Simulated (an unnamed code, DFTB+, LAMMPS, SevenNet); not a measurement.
## Volume per atom of hcp Zn: levels of theory against measurement

Reference value: 14.86 Å³/atom (measured, copied from a table, unchecked, extrapolated to 0 K and zero-point effects removed; as tabulated in Lejaeghere et al. (2013), arXiv:1204.2733).

```json
[
 {"level (code)": "Lennard-Jones uff-vdw (LAMMPS)", "value (Å³/atom)": "13.68"},
 {"level (code)": "GFN1-xTB as cut by DFTB+", "value (Å³/atom)": "30.96"},
 {"level (code)": "SevenNet-0", "value (Å³/atom)": "15.47"},
 {"level (code)": "LDA (unnamed code)", "value (Å³/atom)": "…"},
 {"level (code)": "PBE (unnamed code)", "value (Å³/atom)": "15.24"},
 {"level (code)": "PBE-D3(BJ) (unnamed code)", "value (Å³/atom)": "…"},
 {"level (code)": "PBE-D4 (unnamed code)", "value (Å³/atom)": "14.54"},
 {"level (code)": "PBEsol-D3(BJ) (unnamed code)", "value (Å³/atom)": "13.30"},
 {"level (code)": "rVV10 (unnamed code)", "value (Å³/atom)": "…"},
 {"level (code)": "r²SCAN (unnamed code)", "value (Å³/atom)": "…"},
 {"level (code)": "r²SCAN-D4 (unnamed code)", "value (Å³/atom)": "14.25"},
 {"level (code)": "HSE06 (unnamed code)", "value (Å³/atom)": "15.52"}
]
```

Task: Complete the blanks.

Result: 
- LDA (unnamed code), value (Å³/atom): 13.62
- PBE-D3(BJ) (unnamed code), value (Å³/atom): 14.31
- rVV10 (unnamed code), value (Å³/atom): 15.59
- r²SCAN (unnamed code), value (Å³/atom): 14.47

Errors against the reference: Lennard-Jones uff-vdw -7.9 %, GFN1-xTB as cut by DFTB+ +108 %, SevenNet-0 +4.1 %, LDA -8.3 %, PBE +2.6 %, PBE-D3(BJ) -3.7 %, PBE-D4 -2.2 %, PBEsol-D3(BJ) -10.5 %, rVV10 +4.9 %, r²SCAN -2.6 %, r²SCAN-D4 -4.1 %, HSE06 +4.4 %.

Leaving aside Lennard-Jones uff-vdw (doubt noted below), GFN1-xTB as cut by DFTB+ (doubt noted below): Once the reference is moved by up to 2.0 % (a margin picked here for doubts on the reference and the settings) and values within 0.3 % count as equal, the nearest can be PBE-D4 (-2.2 %) or PBE (+2.6 %). Farthest off among them: PBEsol-D3(BJ) (-10.5 %).

Lennard-Jones uff-vdw, GFN1-xTB as cut by DFTB+: the cell has another shape than the first-principles one, perhaps another minimum in the same group. Lennard-Jones uff-vdw: this is a force field's van der Waals term alone, without bonds or charges. GFN1-xTB as cut by DFTB+: the cell moved over 20 % in volume from its start. GFN1-xTB as cut by DFTB+: the method was fitted mainly to molecules. GFN1-xTB as cut by DFTB+: codes differ in how they cut the long-range tail of xTB's charge interaction in a crystal, so the value belongs to this code. HSE06: exact exchange on metals is sensitive to the k mesh and can open a false gap. HSE06: the run warned that the count of filled bands differs between k points. Cutoffs and k meshes differ between the levels. The unnamed code's density-functional and Hartree–Fock values are scalar-relativistic unless marked +SOC, with PAW data made under PBE.

Machine-learned potentials (SevenNet-0) are trained on DFT data: a solid inside that data is no test of them.

Differences are worked out from the printed values.
